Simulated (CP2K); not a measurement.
# C2H2F2 (vinylidene fluoride) at HF/aug-cc-pVDZ

What is the energy change on altering one bond length of C2H2F2 (vinylidene fluoride) at HF/aug-cc-pVDZ? 

Program for the calculation: CP2K 2026.2.

**Measured values to compare with.**

From NIST CCCBDB, for the gas: dipole moment 1.38 D.

The results are compared with them further down.

### 1 The molecule

C2H2F2: 6 atoms, total charge 0, spin state singlet. As SMILES, `C=C(F)F`. Geometry: relaxed at PBE0-D4/def2-TZVP.

Bond lengths: C1–C2 1.315 Å, C2–F3 1.313 Å, C2–F4 1.313 Å, C1–H5 1.079 Å, C1–H6 1.079 Å. Angles: C1–C2–F3 125.2°, C1–C2–F4 125.2°, F3–C2–F4 109.6°, C2–C1–H5 119.7°, C2–C1–H6 119.7°, H5–C1–H6 120.6°.

### 2 The energy at HF/aug-cc-pVDZ

run.inp reads:

```
&FORCE_EVAL
  METHOD Quickstep
  &DFT
    BASIS_SET_FILE_NAME ./aug_cc_pvdz.basis
    POTENTIAL_FILE_NAME POTENTIAL
    &QS
      METHOD GAPW
      EPS_DEFAULT 1.0E-10
    &END QS
    # real-space grids
    &MGRID
      CUTOFF 280
      REL_CUTOFF 50
      NGRIDS 4
    &END MGRID
    &POISSON
      PERIODIC NONE
      POISSON_SOLVER MULTIPOLE
    &END POISSON
    # SCF settings
    &SCF
      SCF_GUESS ATOMIC
      EPS_SCF 1.0E-07
      MAX_SCF 100
      ADDED_MOS 10
      &DIAGONALIZATION
        ALGORITHM STANDARD
      &END DIAGONALIZATION
      &MIXING
        METHOD DIRECT_P_MIXING
        ALPHA 0.4
      &END MIXING
    &END SCF
    # functional
    &XC
      &XC_FUNCTIONAL NONE
      &END XC_FUNCTIONAL
      &HF
        FRACTION 1
        &SCREENING
          EPS_SCHWARZ 1.0E-10
        &END SCREENING
        &MEMORY
          MAX_MEMORY 1050
        &END MEMORY
      &END HF
    &END XC
    &PRINT
      &MOMENTS
        PERIODIC F
        REFERENCE COM
        MAX_MOMENT 1
      &END MOMENTS
      &MO ON
        ENERGIES T
        OCCUPATION_NUMBERS T
        NDIGITS 6
        &EACH
          QS_SCF 0
        &END EACH
        ADD_LAST NUMERIC
      &END MO
      &LOWDIN ON
      &END LOWDIN
      &HIRSHFELD OFF
      &END HIRSHFELD
      &MO_MOLDEN ON
        NDIGITS 8
      &END MO_MOLDEN
    &END PRINT
  &END DFT
  &SUBSYS
    &CELL
      ABC 10.3 11.3 11.7
      PERIODIC NONE
    &END CELL
    &COORD
      C     -0.115900     0.471000    -0.544400
      C      0.105000    -0.394600     0.420100
      F     -0.454900    -0.363600     1.607600
      F      0.919200    -1.422100     0.343000
      H      0.394200     0.360600    -1.488400
      H     -0.805600     1.284800    -0.384200
    &END COORD
    &TOPOLOGY
      &CENTER_COORDINATES
      &END CENTER_COORDINATES
    &END TOPOLOGY
    &KIND C
      BASIS_SET aug-cc-pVDZ
      POTENTIAL ALL
      LEBEDEV_GRID 194
      RADIAL_GRID 100
    &END KIND
    &KIND F
      BASIS_SET aug-cc-pVDZ
      POTENTIAL ALL
      LEBEDEV_GRID 194
      RADIAL_GRID 100
    &END KIND
    &KIND H
      BASIS_SET aug-cc-pVDZ
      POTENTIAL ALL
      LEBEDEV_GRID 194
      RADIAL_GRID 100
    &END KIND
  &END SUBSYS
&END FORCE_EVAL

&GLOBAL
  PROJECT_NAME run
  RUN_TYPE ENERGY
  PRINT_LEVEL MEDIUM
&END GLOBAL
```

The run is started by

```bash
OMP_NUM_THREADS=1 cp2k.psmp -i run.inp > run.out 2>&1
```

Output:

```text
CP2K| version string:                                       CP2K version 2026.2
[...]
 GLOBAL| Method name                                                        CP2K
[...]
 GLOBAL| Run type                                                         ENERGY
[...]
 DFT| Spin restricted Kohn-Sham (RKS) calculation                            RKS
 DFT| Multiplicity                                                             1
[...]
 DFT| Charge                                                                   0
[...]
 QS| Method:                                                                GAPW
[...]
 QS| Density cutoff [a.u.]:                                                140.0
[...]
 QS| Relative density cutoff [a.u.]:                                        25.0
[...]
                             - Atoms:                                          6
[...]
                             - Spherical basis functions:                    110
[...]
 Number of electrons:                                                         32
[...]
     1 P_Mix/Diag. 0.40E+00    6.3     0.83172935      -276.8006238072 -2.77E+02
[...]
    19 DIIS/Diag.  0.83E-07    0.6     0.00000009      -275.7765096737  0.00E+00
  *** SCF run converged in    19 steps ***
[...]
  Overlap energy of the core charge distribution:               0.00000931008690
  Self energy of the core charge distribution:               -270.17322052543756
  Core Hamiltonian energy:                                    -23.27517481716596
  Hartree energy:                                              64.64437673114375
  Exchange-correlation energy:                                  0.00000000000000
  Hartree-Fock Exchange energy:                               -31.21341245432512
[...]
                     Mulliken Population Analysis
 #  Atom  Element  Kind  Atomic population                           Net charge
       1     C        1          5.757477                              0.242523
       2     C        1          4.639338                              1.360662
       3     F        2          9.583961                             -0.583961
       4     F        2          9.583884                             -0.583884
       5     H        3          1.217768                             -0.217768
       6     H        3          1.217571                             -0.217571
 # Total charge                             32.000000                 -0.000000
[...]
  Dipole moment [Debye]
    X= -0.2526849E+00 Y=  0.9881022E+00 Z= -0.1101658E+01  Total=      1.5012812
 ENERGY| Total FORCE_EVAL ( QS ) energy [hartree]           -275.776509673742737
[...]
```

Run time: 18 s. Hardware: 1 thread of Arm Neoverse V1, shared host; peak memory 0.72 GiB.

### 3 The distorted shape at the same level

run.inp reads:

```
&FORCE_EVAL
  METHOD QUICKSTEP
  &DFT
    BASIS_SET_FILE_NAME ./aug_cc_pvdz.basis
    POTENTIAL_FILE_NAME POTENTIAL
    &QS
      METHOD GAPW
      EPS_DEFAULT 1.0E-10
    &END QS
    &MGRID
      CUTOFF 280
      REL_CUTOFF 50
      NGRIDS 4
    &END MGRID
    &POISSON
      PERIODIC NONE
      POISSON_SOLVER MULTIPOLE
    &END POISSON
    &SCF
      SCF_GUESS ATOMIC
      EPS_SCF 1.0E-06
      MAX_SCF 40
      &OT
        MINIMIZER CG
        PRECONDITIONER FULL_SINGLE_INVERSE
      &END OT
      &OUTER_SCF
        EPS_SCF 1.0E-06
        MAX_SCF 8
      &END OUTER_SCF
    &END SCF
    &XC
      &XC_FUNCTIONAL NONE
      &END XC_FUNCTIONAL
      &HF
        FRACTION 1
        &SCREENING
          EPS_SCHWARZ 1.0E-10
        &END SCREENING
        &MEMORY
          MAX_MEMORY 1050
        &END MEMORY
      &END HF
    &END XC
    &PRINT
      &MOMENTS
        PERIODIC F
        REFERENCE COM
        MAX_MOMENT 1
      &END MOMENTS
      &MO_CUBES
        NLUMO 5
        NHOMO -1
        WRITE_CUBE F
      &END MO_CUBES
      &LOWDIN ON
      &END LOWDIN
      &HIRSHFELD OFF
      &END HIRSHFELD
    &END PRINT
  &END DFT
  &SUBSYS
    &CELL
      ABC 10.3 11.3 12.1
      PERIODIC NONE
    &END CELL
    &COORD
      C      0.052064     0.461700    -0.900636
      C      0.272964    -0.403900     0.063864
      F     -0.454900    -0.363600     1.607600
      F      1.087164    -1.431400    -0.013236
      H      0.562164     0.351300    -1.844636
      H     -0.637636     1.275500    -0.740436
    &END COORD
    &TOPOLOGY
      &CENTER_COORDINATES
      &END CENTER_COORDINATES
    &END TOPOLOGY
    &KIND C
      BASIS_SET aug-cc-pVDZ
      POTENTIAL ALL
      LEBEDEV_GRID 194
      RADIAL_GRID 100
    &END KIND
    &KIND F
      BASIS_SET aug-cc-pVDZ
      POTENTIAL ALL
      LEBEDEV_GRID 194
      RADIAL_GRID 100
    &END KIND
    &KIND H
      BASIS_SET aug-cc-pVDZ
      POTENTIAL ALL
      LEBEDEV_GRID 194
      RADIAL_GRID 100
    &END KIND
  &END SUBSYS
&END FORCE_EVAL

&GLOBAL
  PROJECT_NAME run
  RUN_TYPE ENERGY
  PRINT_LEVEL MEDIUM
&END GLOBAL
```

The run is started by

```bash
OMP_NUM_THREADS=1 cp2k.psmp -i run.inp > run.out 2>&1
```

Output:

```text
CP2K| version string:                                       CP2K version 2026.2
[...]
 GLOBAL| Method name                                                        CP2K
[...]
 GLOBAL| Run type                                                         ENERGY
[...]
 DFT| Spin restricted Kohn-Sham (RKS) calculation                            RKS
 DFT| Multiplicity                                                             1
[...]
 DFT| Charge                                                                   0
[...]
 QS| Method:                                                                GAPW
[...]
 QS| Density cutoff [a.u.]:                                                140.0
[...]
 QS| Relative density cutoff [a.u.]:                                        25.0
[...]
                             - Atoms:                                          6
[...]
                             - Spherical basis functions:                    110
[...]
 Number of electrons:                                                         32
[...]
     1 OT CG       0.80E-01    6.2     0.57396114      -241.2891963583 -2.41E+02
[...]
    23 OT CG       0.89E-02    0.6     0.00000099      -275.7027023215 -6.41E-11
  *** SCF run converged in    23 steps ***
[...]
  Overlap energy of the core charge distribution:               0.00000927417623
  Self energy of the core charge distribution:               -270.17322052543756
  Core Hamiltonian energy:                                    -23.84405960315974
  Hartree energy:                                              65.27902673926727
  Exchange-correlation energy:                                  0.00000000000000
  Hartree-Fock Exchange energy:                               -31.02991461446685
[...]
                     Mulliken Population Analysis
 #  Atom  Element  Kind  Atomic population                           Net charge
       1     C        1          5.517640                              0.482360
       2     C        1          5.008330                              0.991670
       3     F        2          9.610730                             -0.610730
       4     F        2          9.554548                             -0.554548
       5     H        3          1.176232                             -0.176232
       6     H        3          1.132520                             -0.132520
 # Total charge                             32.000000                 -0.000000
[...]
  Dipole moment [Debye]
    X=  0.4781411E+00 Y=  0.1258476E+01 Z= -0.3164828E+01  Total=      3.4392611
[...]
 HOMO - LUMO gap [eV] :   12.628988
 ENERGY| Total FORCE_EVAL ( QS ) energy [hartree]           -275.702702321537458
[...]
```

Run time: 1.9 min. Hardware: 1 thread of Arm Neoverse V1, shared host; peak memory 0.74 GiB.

### 4 Outcome

Level: HF/aug-cc-pVDZ.

| quantity | value |
| --- | --- |
| first shape: total energy | -275.77651 Eh |
| first shape: dipole moment | 1.50 D |
| first shape: HOMO energy | -10.70 eV |
| first shape: LUMO energy | 1.04 eV |
| first shape: HOMO–LUMO gap | 11.74 eV |
| distorted shape: total energy | -275.70270 Eh |
| distorted shape: dipole moment | 3.44 D |
| distorted shape: HOMO energy | -11.75 eV |
| distorted shape: LUMO energy | 0.88 eV |
| distorted shape: HOMO–LUMO gap | 12.63 eV |
| energy change with the C2–F3 bond stretched from 1.313 to 1.707 Å | 2.008 eV |

With the C2–F3 bond stretched from 1.313 to 1.707 Å the energy rises by 2.01 eV (46 kcal/mol). The first shape isn't relaxed at this level, so the change isn't measured from a minimum. The measured dipole moment is 1.38 D (NIST CCCBDB); the computed value is 0.12 D (9 %) too high.
